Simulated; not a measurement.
According to PBE (plane waves, PAW), KNbO3 in the cubic perovskite structure (Pm-3m) relaxes to a = 4.026 Å. K has 12 nearest neighbours from 2.85 Å (cuboctahedral); Nb has 6 nearest neighbours from 2.01 Å (octahedral). Against the elements it lies at -2.50 eV/atom, with no fitted shifts.

The Kohn–Sham gap is 1.53 eV (indirect). The valence maximum lies at R and the conduction minimum at Γ. HSE06 on the same cell gives 2.75 eV. Gap from PBE with spin–orbit coupling: 1.49 eV.

An equation-of-state fit gives a bulk modulus of 175 GPa. The relaxed-ion elastic constants in GPa are C11 = 380, C12 = 73.6, C44 = 93.0. The elastic constants imply a Debye temperature near 698 K. Perturbation theory gives ε∞ = 6.46. Born charges are K +1.14, Nb +9.67, O -3.60 e. The phonon dispersion is unstable, down to 243i cm⁻¹. Without the LO–TO term the highest mode at Γ lies at 465 cm^-1. Bader charges are K +0.82, Nb +2.75, O -1.19 e.

Measured, for comparison: a (Å) 4.020 [high temperature; as given in Yubo Zhang, Jianwei Sun, John P. Perdew et al., Physical review. B. (2017), arXiv:1702.04817] against 4.026. The calculation is for a static lattice.

This is a known high-temperature phase of the composition, computed here at zero pressure and temperature. Symmetry was held in the PBE relaxation. No spin polarisation was allowed. The references are the lowest solids computed at this level, not always the standard phases (solids in place of the gases). Scalar-relativistic: spin–orbit coupling is off unless named, which matters more the heavier the elements.

Potentials: the later of the program's two PAW sets.
